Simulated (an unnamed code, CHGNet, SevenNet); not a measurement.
Lattice constant a of rock-salt SrSe: levels of theory against measurement

Reference value: 6.234 Å (measured, room temperature, not corrected to a static lattice; as tabulated in Lucero et al. (2012), arXiv:1111.4515).

```json
[
 {"level (code)": "CHGNet-r²SCAN", "value (Å)": "6.276"},
 {"level (code)": "SevenNet-0", "value (Å)": "6.302"},
 {"level (code)": "SevenNet-l3i5", "value (Å)": "6.301"},
 {"level (code)": "LDA (unnamed code)", "value (Å)": "?"},
 {"level (code)": "PBE (unnamed code)", "value (Å)": "6.295"},
 {"level (code)": "PBEsol (unnamed code)", "value (Å)": "?"},
 {"level (code)": "r²SCAN (unnamed code)", "value (Å)": "6.274"},
 {"level (code)": "HSE06 (unnamed code)", "value (Å)": "6.271"},
 {"level (code)": "PBE0 (unnamed code)", "value (Å)": "6.269"},
 {"level (code)": "Hartree–Fock (unnamed code)", "value (Å)": "?"}
]
```

### Question
Complete the blanks.

### Answer

- LDA (unnamed code), value (Å): 6.122
- PBEsol (unnamed code), value (Å): 6.196
- Hartree–Fock (unnamed code), value (Å): 6.473

Differences against the reference: CHGNet-r²SCAN +0.67 %, SevenNet-0 +1.09 %, SevenNet-l3i5 +1.07 %, LDA -1.80 %, PBE +0.98 %, PBEsol -0.61 %, r²SCAN +0.64 %, HSE06 +0.59 %, PBE0 +0.56 %, Hartree–Fock +3.83 %.

The reference is not for a static lattice or low temperature, so close values are not ranked against it. Off by more than 1.25 %, or 1.75 % on the side where a correction would as a rule narrow the miss (bounds picked here): Hartree–Fock (+3.83 %), LDA (-1.80 %).

The measured value isn't corrected to a static lattice, so vibrations enter the comparison. A static lattice is as a rule a little smaller than the measured one.  Hartree–Fock: the cell's volume is over a tenth larger than the measured one, in the same rock-salt structure. The method leaves out electron correlation, which draws the ions closer together. Cutoffs and k meshes differ between the levels. The unnamed code's density-functional and Hartree–Fock values are scalar-relativistic unless marked +SOC, with PAW data made under PBE.

Machine-learned potentials (CHGNet-r²SCAN, SevenNet-0, SevenNet-l3i5) are trained on DFT data: a solid inside that data is no test of them.

Differences are worked out from the printed values.
